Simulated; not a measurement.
According to the unnamed program at the PBE+D3(BJ) level (PAW), Mo in the bcc (W type) structure (Im-3m) relaxes to a = 3.130 Å.

Electronic character: metallic (no gap).

The bulk modulus is 277 GPa. The relaxed-ion elastic constants in GPa are C11 = 492, C12 = 169, C44 = 111. The elastic constants imply a Debye temperature near 472 K.

Measured, for comparison: a (Å) 3.141 [static lattice; 0 K; as given in Daniel Mejia-Rodriguez, S. B. Trickey, Physical review. B. (2018), arXiv:1807.09216] against 3.130; B₀ (GPa) 265 [static lattice; 0 K; as given in Vázquez-Parga, Fernández-Martínez, Viñes, J. Chem. Theory Comput. (2023), doi:10.1021/acs.jctc.3c00612] against 277; C11 (GPa) 478 [0 K or low temperature; 0 K; as given in X. Gong, A. Dal Corso, The Journal of Chemical Physics (2024), arXiv:2406.16634] against 492. The calculation is for a static lattice.

Symmetry was held in the PBE+D3(BJ) relaxation. The run is not spin-polarised. The pairwise dispersion correction was not fitted to metals. As this level gives no gap, shear constants depend on the k-mesh and smearing (Fermi–Dirac, 0.1 eV here). Scalar-relativistic: spin–orbit coupling is off unless named, which matters more the heavier the elements.

Potentials: the later of the program's two PAW sets.
